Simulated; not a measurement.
# AlBH (quartet): one geometry, many settings at distance B1–Al2 = 2.169 Å

What do other methods and options give for AlBH (quartet) at this geometry, and how long do they take?

Method: the settings change from run to run; program: unnamed code, Gaussian basis.

16 further runs of the same task are left out: 1 for a known fault of the program, 10 that didn't finish, 5 set aside as unsound or not needed.

**1. The geometry**

The geometry derives from a PBE0/def2-TZVP stationary point (not a proven minimum). One bond is set to the value named and the two fragments are kept rigid.

3 atoms, charge 0, spin multiplicity 4.

Atoms are counted from 1 here; the program's logs count them from 0.

Bond lengths: B1–Al2 2.169 Å, Al2–H3 1.577 Å. Angles: B1–Al2–H3 180.0°.

**2. CASCI(3,4)/cc-pVDZ**

in.yaml reads:

```yaml
crystal:
  periodic: [false, false, false]
  atoms:
    - {symbol: B, position_ang: [0.000000, 0.000000, 1.971667]}
    - {symbol: Al, position_ang: [0.000000, 0.000000, -0.197333]}
    - {symbol: H, position_ang: [0.000000, 0.000000, -1.774333]}
basis:
  gaussian: {orbitals: cc-pVDZ, fitting: {mean_field: def2-universal-jkfit}}
magnetization: {spin_polarized: false, initial_magnetization: 3}
correlation: {active_space: {window: {electrons: 3, orbitals: 4}, fixed_orbitals: true}}
accuracy: high
scf: {lower_state_search: off}
output: {forces: true}
```

On the command line:

```bash
$ dft run in.yaml --threads 1 --pin off --events-out ev --progress --plain --max-ram 2393MiB
```

The program printed:

```text
Functional definition: HF
  name "HF"
  cite "Fock, Z. Phys. 61, 126 (1930) doi:10.1007/BF01340294"
  parent pbe
  exchange = exact_x
  correlation = 0
these checks for a lower state are left out or cut short: starts, cluster_reference, orbital_swaps, neighbouring_geometries, increment
221 factors; integrals over basis functions are off by at most 3.8e-1 eV
mean field evaluation 1: about -7264.4485 eV, gradient 7.0e0 eV
mean field evaluation 2: about -7265.3488 eV, gradient 3.3e0 eV
mean field evaluation 4: about -7265.6955 eV, gradient 1.2e0 eV
mean field evaluation 8: about -7265.7873 eV, gradient 6.7e-3 eV
mean field -7265.78734273 eV, -267.0127599179 hartree, gradient 1.8e-8 eV, S^2 3.750000; 0 other end points of the search recorded, 0 dependent functions left out
reference -7265.78734273 eV, -267.0127599179 hartree; 11, 8 occupied and 26, 29 virtual orbitals, 221 factors
state -7265.78734273 eV, -267.0127599179 hartree
the calculation of the forces begins
WARN: the results are in doubt because the space or a class takes a part of the degenerate orbitals at 2.1359 eV
Total energy: -7265.78734273 eV, -267.0127599179 hartree
Atom 0 at     0.000000     0.000000     1.971667 Å, force     0.000000     0.000000    -3.211817 eV/Å
Atom 1 at     0.000000     0.000000    -0.197333 Å, force    -0.000000    -0.000000     3.112486 eV/Å
Atom 2 at     0.000000     0.000000    -1.774333 Å, force     0.000000     0.000000     0.099332 eV/Å
Dipole moment:    -0.000000    -0.000000    -0.663861 e Å
In doubt: the space or a class takes a part of the degenerate orbitals at 2.1359 eV
Checks for a lower state left out: starts, cluster_reference, orbital_swaps, neighbouring_geometries, increment
```

It took 0.27 s on 1 thread of Arm Neoverse N1, shared host.

From the report: 2 determinants; active occupations 1.00, 1.00, 1.00, 0.00. With so small a space the active step adds no correlation: the energy is the mean field's. The program marks this result as in doubt; its last lines say why.

**3. MRCISD+Q(relaxed)(3,7)/6-31G**

in.yaml reads:

```yaml
crystal:
  periodic: [false, false, false]
  atoms:
    - {symbol: B, position_ang: [0.000000, 0.000000, 1.971667]}
    - {symbol: Al, position_ang: [0.000000, 0.000000, -0.197333]}
    - {symbol: H, position_ang: [0.000000, 0.000000, -1.774333]}
basis:
  gaussian: {orbitals: 6-31G}
magnetization: {spin_polarized: false, initial_magnetization: 3}
correlation: {method: fic_mrcisd_q_relaxed, electrons: all, active_space: {window: {electrons: 3, orbitals: 7}}}
accuracy: high
```

Launched as before.

The program printed:

```text
Functional definition: HF
  name "HF"
  cite "Fock, Z. Phys. 61, 126 (1930) doi:10.1007/BF01340294"
  parent pbe
  exchange = exact_x
  correlation = 0
517 factors; integrals over basis functions are off by at most 2.7e-9 eV
mean field evaluation 1: about -7263.2539 eV, gradient 6.5e0 eV
mean field evaluation 2: about -7263.2583 eV, gradient 6.5e0 eV
mean field evaluation 4: about -7264.4002 eV, gradient 2.3e0 eV
mean field evaluation 8: about -7264.7360 eV, gradient 3.7e-1 eV
mean field evaluation 16: about -7264.7384 eV, gradient 2.6e-7 eV
mean field evaluation 32: about -7264.7380 eV, gradient 7.2e-2 eV
mean field -7264.73837485 eV, -266.9742110591 hartree, gradient 1.6e-8 eV, S^2 3.750000; 2 other end points of the search recorded, 0 dependent functions left out
reference -7264.73837485 eV, -266.9742110591 hartree; 11, 8 occupied and 13, 16 virtual orbitals, 517 factors
state -7265.29246995 eV, -266.9945736787 hartree
contracted CI cycle   1: correlation 0.00000000 eV, 0.0000000000 hartree, residual 9.27e0 eV
contracted CI cycle   2: correlation -1.78361745 eV, -0.0655467323 hartree, residual 2.63e0 eV
contracted CI cycle   3: correlation -1.92344764 eV, -0.0706853970 hartree, residual 1.04e0 eV
contracted CI cycle   4: correlation -1.95444029 eV, -0.0718243557 hartree, residual 5.45e-1 eV
contracted CI cycle   5: correlation -1.96088632 eV, -0.0720612431 hartree, residual 1.81e-1 eV
contracted CI cycle   6: correlation -1.96181779 eV, -0.0720954741 hartree, residual 7.38e-2 eV
contracted CI cycle   7: correlation -1.96197918 eV, -0.0721014052 hartree, residual 3.56e-2 eV
contracted CI cycle   8: correlation -1.96201033 eV, -0.0721025499 hartree, residual 1.61e-2 eV
contracted CI cycle   9: correlation -1.96201734 eV, -0.0721028074 hartree, residual 7.29e-3 eV
contracted CI cycle  10: correlation -1.96201883 eV, -0.0721028623 hartree, residual 3.20e-3 eV
contracted CI cycle  11: correlation -1.96201910 eV, -0.0721028721 hartree, residual 1.41e-3 eV
contracted CI cycle  12: correlation -1.96201915 eV, -0.0721028739 hartree, residual 6.00e-4 eV
contracted CI cycle  13: correlation -1.96201916 eV, -0.0721028743 hartree, residual 2.55e-4 eV
contracted CI cycle  14: correlation -1.96201916 eV, -0.0721028743 hartree, residual 1.23e-4 eV
contracted CI cycle  15: correlation -1.96201916 eV, -0.0721028743 hartree, residual 5.59e-5 eV
contracted CI cycle  16: correlation -1.96201916 eV, -0.0721028744 hartree, residual 2.08e-5 eV
contracted CI cycle  17: correlation -1.96201916 eV, -0.0721028744 hartree, residual 7.17e-6 eV
contracted CI cycle  18: correlation -1.96201916 eV, -0.0721028744 hartree, residual 2.88e-6 eV
contracted CI cycle  19: correlation -1.96201916 eV, -0.0721028744 hartree, residual 1.16e-6 eV
state -7265.29246995 eV, -266.9945736787 hartree; corrected -7267.41456970 eV, -267.0725594060 hartree
Total energy: -7267.41456970 eV, -267.0725594060 hartree
```

It took 6.5 s on 1 thread of Arm Neoverse N1, shared host.

From the report: 20 determinants; active occupations 0.99, 0.96, 0.96, 0.04, 0.04, 0.01, 0.00.

**4. CCSDT(Q)/B on UHF/6-31G***

in.yaml reads:

```yaml
crystal:
  periodic: [false, false, false]
  atoms:
    - {symbol: B, position_ang: [0.000000, 0.000000, 1.971667]}
    - {symbol: Al, position_ang: [0.000000, 0.000000, -0.197333]}
    - {symbol: H, position_ang: [0.000000, 0.000000, -1.774333]}
basis:
  gaussian: {orbitals: "6-31G*"}
magnetization: {spin_polarized: true, initial_magnetization: 3}
correlation: {method: ccsdt_q_b, electrons: outside_noble_gas, diis_vectors: 4}
scf: {lower_state_search: light}
```

Same command.

The program printed:

```text
Functional definition: HF
  name "HF"
  cite "Fock, Z. Phys. 61, 126 (1930) doi:10.1007/BF01340294"
  parent pbe
  exchange = exact_x
  correlation = 0
590 factors; integrals over basis functions are off by at most 1.3e-7 eV
mean field evaluation 1: about -7263.9849 eV, gradient 6.2e0 eV
mean field evaluation 2: about -7264.0050 eV, gradient 6.3e0 eV
mean field evaluation 4: about -7265.0724 eV, gradient 1.7e0 eV
mean field evaluation 8: about -7265.2286 eV, gradient 2.6e-1 eV
mean field evaluation 16: about -7263.9849 eV, gradient 6.2e0 eV
mean field evaluation 32: about -7265.2337 eV, gradient 1.7e-3 eV
mean field evaluation 64: about -7265.2334 eV, gradient 8.2e-2 eV
mean field evaluation 96: about -7262.8018 eV, gradient 3.9e-2 eV
mean field evaluation 128: about -7260.5707 eV, gradient 6.9e0 eV
mean field evaluation 160: about -7262.7558 eV, gradient 6.7e-1 eV
mean field evaluation 192: about -7262.8018 eV, gradient 3.2e-4 eV
mean field -7265.23373857 eV, -266.9924153400 hartree, gradient 9.1e-6 eV, S^2 3.768539; 8 other end points of the search recorded, 0 dependent functions left out
determinant -7265.23373857 eV, -266.9924153400 hartree, with singles and doubles -7268.33921093 eV, -267.1065393443 hartree
determinant -7263.48269294 eV, -266.9280656001 hartree, with singles and doubles -7266.09209338 eV, -267.0239592975 hartree
determinant -7262.80184679 eV, -266.9030449656 hartree, with singles and doubles -7265.71338906 eV, -267.0100421706 hartree
determinant -7262.05642040 eV, -266.8756510510 hartree, with singles and doubles -7265.59583925 eV, -267.0057222946 hartree
6 core orbitals not correlated: weight in the atoms' cores, before any rotation towards them, 1.000 or more for the frozen orbitals, at most 0.000 for the correlated occupied ones
reference -7265.23373857 eV, -266.9924153400 hartree; 5, 2 occupied and 25, 28 virtual orbitals, 590 factors
second order -2.40122833 eV of doubles, -0.00000000 eV of singles
cycle   1  -2.81909473 eV  change   -4.2e-1 eV  update   8.5e-2
cycle   2  -3.17799554 eV  change   -3.6e-1 eV  update   4.8e-2
cycle   3  -3.28908056 eV  change   -1.1e-1 eV  update   2.7e-2
cycle   4  -3.29592392 eV  change   -6.8e-3 eV  update   1.3e-2
cycle   5  -3.31194372 eV  change   -1.6e-2 eV  update   6.7e-3
cycle   6  -3.30837634 eV  change    3.6e-3 eV  update   3.4e-3
cycle   7  -3.31139147 eV  change   -3.0e-3 eV  update   1.8e-3
cycle   8  -3.31250527 eV  change   -1.1e-3 eV  update   7.9e-4
cycle   9  -3.31334480 eV  change   -8.4e-4 eV  update   4.8e-4
cycle  10  -3.31367970 eV  change   -3.3e-4 eV  update   2.6e-4
cycle  11  -3.31361811 eV  change    6.2e-5 eV  update   1.4e-4
cycle  12  -3.31367814 eV  change   -6.0e-5 eV  update   8.9e-5
cycle  13  -3.31371128 eV  change   -3.3e-5 eV  update   4.7e-5
cycle  14  -3.31375856 eV  change   -4.7e-5 eV  update   3.0e-5
cycle  15  -3.31378418 eV  change   -2.6e-5 eV  update   1.7e-5
cycle  16  -3.31380055 eV  change   -1.6e-5 eV  update   1.1e-5
cycle  17  -3.31380498 eV  change   -4.4e-6 eV  update   6.8e-6
cycle  18  -3.31380621 eV  change   -1.2e-6 eV  update   3.3e-6
cycle  19  -3.31380569 eV  change    5.2e-7 eV  update   2.2e-6
cycle  20  -3.31380612 eV  change   -4.3e-7 eV  update   1.4e-6
cycle  21  -3.31380663 eV  change   -5.1e-7 eV  update   8.5e-7
cycle  22  -3.31380702 eV  change   -3.8e-7 eV  update   5.4e-7
cycle  23  -3.31380738 eV  change   -3.7e-7 eV  update   3.6e-7
cycle  24  -3.31380762 eV  change   -2.3e-7 eV  update   2.4e-7
perturbative correction -0.01246071 eV, -0.0004579228 hartree
Total energy: -7268.56000690 eV, -267.1146534466 hartree
```

Run time: 9 s. Hardware: 1 thread of Arm Neoverse N1, shared host.

From the report: ⟨S²⟩ of the determinant 3.769 (pure quartet: 3.75); correlation -3.3263 eV; T1 0.043; largest double amplitude 0.13.

**5. CCSDT(Q) on UHF/6-31G**

in.yaml reads:

```yaml
crystal:
  periodic: [false, false, false]
  atoms:
    - {symbol: B, position_ang: [0.000000, 0.000000, 1.971667]}
    - {symbol: Al, position_ang: [0.000000, 0.000000, -0.197333]}
    - {symbol: H, position_ang: [0.000000, 0.000000, -1.774333]}
basis:
  gaussian: {orbitals: 6-31G}
magnetization: {spin_polarized: true, initial_magnetization: 3}
correlation: {method: ccsdt_q, electrons: outside_noble_gas, diis_vectors: 2}
accuracy: high
output: {forces: true}
```

Same command.

The program printed:

```text
Functional definition: HF
  name "HF"
  cite "Fock, Z. Phys. 61, 126 (1930) doi:10.1007/BF01340294"
  parent pbe
  exchange = exact_x
  correlation = 0
517 factors; integrals over basis functions are off by at most 2.7e-9 eV
mean field evaluation 1: about -7263.5795 eV, gradient 5.7e0 eV
mean field evaluation 2: about -7263.5863 eV, gradient 5.7e0 eV
mean field evaluation 4: about -7264.6053 eV, gradient 1.8e0 eV
mean field evaluation 8: about -7264.7726 eV, gradient 2.8e-1 eV
mean field evaluation 16: about -7264.7786 eV, gradient 1.7e-7 eV
mean field evaluation 32: about -7264.7786 eV, gradient 1.8e-3 eV
mean field evaluation 64: about -7263.0613 eV, gradient 1.1e-2 eV
mean field evaluation 96: about -7261.6006 eV, gradient 1.5e-3 eV
mean field evaluation 128: about -7261.8988 eV, gradient 2.3e0 eV
mean field evaluation 160: about -7261.4910 eV, gradient 7.2e0 eV
mean field -7264.77861119 eV, -266.9756897173 hartree, gradient 1.4e-8 eV, S^2 3.759577; 6 other end points of the search recorded, 0 dependent functions left out
determinant -7264.77861119 eV, -266.9756897173 hartree, with singles and doubles -7267.13923794 eV, -267.0624411505 hartree
determinant -7263.06132367 eV, -266.9125805652 hartree, with singles and doubles -7264.81361197 eV, -266.9769759724 hartree
determinant -7262.14572979 eV, -266.8789331108 hartree, with singles and doubles -7264.21861183 eV, -266.9551101206 hartree
determinant -7261.60064842 eV, -266.8589017398 hartree, with singles and doubles -7264.40692256 eV, -266.9620304121 hartree
6 core orbitals not correlated: weight in the atoms' cores, before any rotation towards them, 1.000 or more for the frozen orbitals, at most 0.000 for the correlated occupied ones
reference -7264.77861119 eV, -266.9756897173 hartree; 5, 2 occupied and 13, 16 virtual orbitals, 517 factors
second order -1.71551943 eV of doubles, -0.00000000 eV of singles
cycle   1  -2.08719120 eV  change   -3.7e-1 eV  update   8.2e-2
cycle   2  -2.39169799 eV  change   -3.0e-1 eV  update   4.4e-2
cycle   3  -2.45663588 eV  change   -6.5e-2 eV  update   2.0e-2
cycle   4  -2.47614626 eV  change   -2.0e-2 eV  update   1.1e-2
cycle   5  -2.48477610 eV  change   -8.6e-3 eV  update   6.2e-3
cycle   6  -2.48330979 eV  change    1.5e-3 eV  update   3.1e-3
cycle   7  -2.48037692 eV  change    2.9e-3 eV  update   1.9e-3
cycle   8  -2.47928159 eV  change    1.1e-3 eV  update   1.0e-3
cycle   9  -2.47844233 eV  change    8.4e-4 eV  update   5.9e-4
cycle  10  -2.47782575 eV  change    6.2e-4 eV  update   3.8e-4
cycle  11  -2.47745498 eV  change    3.7e-4 eV  update   2.4e-4
cycle  12  -2.47730680 eV  change    1.5e-4 eV  update   1.6e-4
cycle  13  -2.47720664 eV  change    1.0e-4 eV  update   1.1e-4
cycle  14  -2.47720277 eV  change    3.9e-6 eV  update   6.9e-5
cycle  15  -2.47722387 eV  change   -2.1e-5 eV  update   4.6e-5
cycle  16  -2.47724416 eV  change   -2.0e-5 eV  update   3.2e-5
cycle  17  -2.47725282 eV  change   -8.7e-6 eV  update   2.1e-5
cycle  18  -2.47725745 eV  change   -4.6e-6 eV  update   1.6e-5
cycle  19  -2.47725689 eV  change    5.7e-7 eV  update   1.1e-5
cycle  20  -2.47725443 eV  change    2.5e-6 eV  update   6.8e-6
cycle  21  -2.47725190 eV  change    2.5e-6 eV  update   4.5e-6
cycle  22  -2.47725067 eV  change    1.2e-6 eV  update   2.9e-6
cycle  23  -2.47725032 eV  change    3.6e-7 eV  update   2.0e-6
cycle  24  -2.47725059 eV  change   -2.7e-7 eV  update   1.5e-6
cycle  25  -2.47725120 eV  change   -6.1e-7 eV  update   1.1e-6
cycle  26  -2.47725174 eV  change   -5.3e-7 eV  update   7.5e-7
cycle  27  -2.47725225 eV  change   -5.1e-7 eV  update   5.4e-7
cycle  28  -2.47725248 eV  change   -2.3e-7 eV  update   3.7e-7
cycle  29  -2.47725268 eV  change   -2.0e-7 eV  update   2.4e-7
cycle  30  -2.47725267 eV  change    8.3e-9 eV  update   1.6e-7
cycle  31  -2.47725264 eV  change    3.3e-8 eV  update   1.1e-7
cycle  32  -2.47725258 eV  change    5.3e-8 eV  update   9.0e-8
cycle  33  -2.47725249 eV  change    9.4e-8 eV  update   8.0e-8
cycle  34  -2.47725243 eV  change    5.6e-8 eV  update   5.5e-8
cycle  35  -2.47725245 eV  change   -1.2e-8 eV  update   4.5e-8
cycle  36  -2.47725242 eV  change    2.3e-8 eV  update   3.6e-8
cycle  37  -2.47725244 eV  change   -1.6e-8 eV  update   2.9e-8
cycle  38  -2.47725244 eV  change   -1.4e-9 eV  update   1.8e-8
cycle  39  -2.47725243 eV  change    5.8e-9 eV  update   1.2e-8
cycle  40  -2.47725243 eV  change    7.6e-9 eV  update   5.6e-9
cycle  41  -2.47725242 eV  change    4.2e-9 eV  update   2.6e-9
cycle  42  -2.47725242 eV  change    1.7e-9 eV  update   1.2e-9
cycle  43  -2.47725242 eV  change   8.7e-10 eV  update  6.8e-10
cycle  44  -2.47725242 eV  change   2.2e-10 eV  update  4.1e-10
perturbative correction -0.01001832 eV, -0.0003681666 hartree
the calculation of the forces begins
Total energy: -7267.26588193 eV, -267.0670952313 hartree
Atom 0 at     0.000000     0.000000     1.971667 Å, force    -0.000000    -0.000000    -1.845814 eV/Å
Atom 1 at     0.000000     0.000000    -0.197333 Å, force    -0.000000     0.000000     2.368323 eV/Å
Atom 2 at     0.000000     0.000000    -1.774333 Å, force     0.000000    -0.000000    -0.522509 eV/Å
Dipole moment:     0.000000    -0.000000    -0.285007 e Å
```

Run time: 15 s. Hardware: 1 thread of Arm Neoverse N1, shared host.

From the report: ⟨S²⟩ of the determinant 3.760 (pure quartet: 3.75); correlation -2.4873 eV; T1 0.036; largest double amplitude 0.13.

**6. CCSDT(Q)/B on UHF/STO-3G**

in.yaml reads:

```yaml
crystal:
  periodic: [false, false, false]
  atoms:
    - {symbol: B, position_ang: [0.000000, 0.000000, 1.971667]}
    - {symbol: Al, position_ang: [0.000000, 0.000000, -0.197333]}
    - {symbol: H, position_ang: [0.000000, 0.000000, -1.774333]}
basis:
  gaussian: {orbitals: STO-3G}
magnetization: {spin_polarized: true, initial_magnetization: 3}
hamiltonian: {pseudopotentials: {relativity: none}}
correlation: {method: ccsdt_q_b, electrons: all}
```

Launched as before.

The program printed:

```text
Functional definition: HF
  name "HF"
  cite "Fock, Z. Phys. 61, 126 (1930) doi:10.1007/BF01340294"
  parent pbe
  exchange = exact_x
  correlation = 0
235 factors; integrals over basis functions are off by at most 2.6e-8 eV
mean field evaluation 1: about -7172.0776 eV, gradient 1.2e1 eV
mean field evaluation 2: about -7172.0835 eV, gradient 1.2e1 eV
mean field evaluation 4: about -7174.4741 eV, gradient 3.5e0 eV
mean field evaluation 8: about -7175.2442 eV, gradient 1.7e-1 eV
mean field evaluation 16: about -7173.7052 eV, gradient 7.4e0 eV
mean field evaluation 32: about -7163.6503 eV, gradient 1.3e1 eV
mean field evaluation 64: about -7173.9903 eV, gradient 4.4e0 eV
mean field evaluation 96: about -7174.4097 eV, gradient 2.6e0 eV
mean field evaluation 128: about -7167.9118 eV, gradient 6.3e0 eV
mean field evaluation 160: about -7164.4339 eV, gradient 5.7e-1 eV
mean field evaluation 192: about -7172.1216 eV, gradient 1.1e-2 eV
mean field evaluation 224: about -7172.1173 eV, gradient 5.7e-2 eV
mean field evaluation 256: about -7170.1620 eV, gradient 1.2e1 eV
mean field evaluation 288: about -7172.1189 eV, gradient 9.0e-5 eV
mean field evaluation 320: about -7167.5194 eV, gradient 5.6e0 eV
mean field evaluation 352: about -7175.2437 eV, gradient 3.9e-2 eV
mean field evaluation 384: about -7172.8608 eV, gradient 4.0e-3 eV
mean field evaluation 416: about -7172.1089 eV, gradient 4.6e-1 eV
mean field -7175.24379614 eV, -263.6853459533 hartree, gradient 1.3e-6 eV, S^2 3.752379; 10 other end points of the search recorded, 0 dependent functions left out
determinant -7175.24379614 eV, -263.6853459533 hartree, with singles and doubles -7177.37136568 eV, -263.7635326915 hartree
determinant -7172.86077255 eV, -263.5977714514 hartree, with singles and doubles -7174.50690527 eV, -263.6582657132 hartree
determinant -7172.11886037 eV, -263.5705066820 hartree, with singles and doubles -7173.79317133 eV, -263.6320364748 hartree
reference -7175.24379614 eV, -263.6853459533 hartree; 11, 8 occupied and 4, 7 virtual orbitals, 235 factors
second order -1.30610181 eV of doubles, -0.00000000 eV of singles
cycle   1  -1.61717348 eV  change   -3.1e-1 eV  update   8.9e-2
cycle   2  -1.94396996 eV  change   -3.3e-1 eV  update   5.8e-2
cycle   3  -2.12068147 eV  change   -1.8e-1 eV  update   4.3e-2
cycle   4  -2.21430297 eV  change   -9.4e-2 eV  update   2.5e-2
cycle   5  -2.23943033 eV  change   -2.5e-2 eV  update   8.2e-3
cycle   6  -2.24543079 eV  change   -6.0e-3 eV  update   4.3e-3
cycle   7  -2.24094072 eV  change    4.5e-3 eV  update   1.6e-3
cycle   8  -2.24605393 eV  change   -5.1e-3 eV  update   8.5e-4
cycle   9  -2.24334858 eV  change    2.7e-3 eV  update   3.9e-4
cycle  10  -2.24382985 eV  change   -4.8e-4 eV  update   1.8e-4
cycle  11  -2.24377519 eV  change    5.5e-5 eV  update   9.7e-5
cycle  12  -2.24380092 eV  change   -2.6e-5 eV  update   4.5e-5
cycle  13  -2.24378686 eV  change    1.4e-5 eV  update   2.0e-5
cycle  14  -2.24378802 eV  change   -1.2e-6 eV  update   8.7e-6
cycle  15  -2.24378733 eV  change    7.0e-7 eV  update   3.9e-6
cycle  16  -2.24378701 eV  change    3.1e-7 eV  update   1.4e-6
perturbative correction -0.00525545 eV, -0.0001931342 hartree
Total energy: -7177.49283861 eV, -263.7679967394 hartree
```

Wall time 12 s (1 thread of Arm Neoverse N1, shared host); peak memory 0.33 GiB.

From the report: ⟨S²⟩ of the determinant 3.752 (pure quartet: 3.75); correlation -2.2490 eV; T1 0.049; largest double amplitude 0.13.

**7. The runs in one table**

Where basis and cores are those of an earlier FCI/6-31G run (-7267.2702 eV), and the state is the same kind, the miss against it is given. † marks a result that the program doubts.

```
                       level         correlated  functions  energy (eV)  from FCI (meV)    time
        CASCI(3,4)/cc-pVDZ †                            37   -7265.7873                  0.27 s
MRCISD+Q(relaxed)(3,7)/6-31G                all         24   -7267.4146                   6.5 s
    CCSDT(Q)/B on UHF/6-31G*  outside noble gas         36   -7268.5600                     9 s
       CCSDT(Q) on UHF/6-31G  outside noble gas         24   -7267.2659             4.4    15 s
    CCSDT(Q)/B on UHF/STO-3G                all         15   -7177.4928                    12 s
```

**8. Summary of results**

| quantity | value |
| --- | --- |
| runs | 5 |
| quickest | CASCI(3,4)/cc-pVDZ †, 0.27 s |
| slowest | CCSDT(Q) on UHF/6-31G, 15 s |

In words: Total energies in different bases, with other cores or another treatment of relativity can't be set against each other. CCSDT(Q) on UHF/6-31G took 54 times as long as CASCI(3,4)/cc-pVDZ †; the jobs differ in more than the method.
